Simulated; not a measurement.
InAs:
```
CELL_PARAMETERS angstrom
      0.00000     3.04366     3.04366
      3.04366     0.00000     3.04366
      3.04366     3.04366     0.00000
ATOMIC_POSITIONS crystal
  In 0.00000 0.00000 0.00000
  As 0.75000 0.75000 0.75000
```

Relaxed with PBEsol.

Decompose the optical modes at the zone centre into irreducible representations, and say which are infrared and Raman allowed.

Point group -43m: Γ_opt = T2. Infrared: T2. Raman: T2.

Assign frequencies (DFPT, PBEsol in a plane-wave PAW code).

T2 209 cm⁻¹.

Space group F-43m (zinc blende). The PBEsol relaxation kept the symmetry of its start; of distortions, only those at the zone centre were tested. The measured gap is 0.44 eV (E0, Γ; static lattice; as given in arXiv:2302.06325), which this level misses. As this level gives no gap, phonon frequencies hold no LO–TO term and depend on the k-mesh and smearing (Fermi–Dirac, 0.1 eV here).

Potentials: the earlier of the program's two PAW sets. The files were generated under PBE; for other functionals the program regenerates the frozen cores, and for LDA and PBEsol the local potential too.
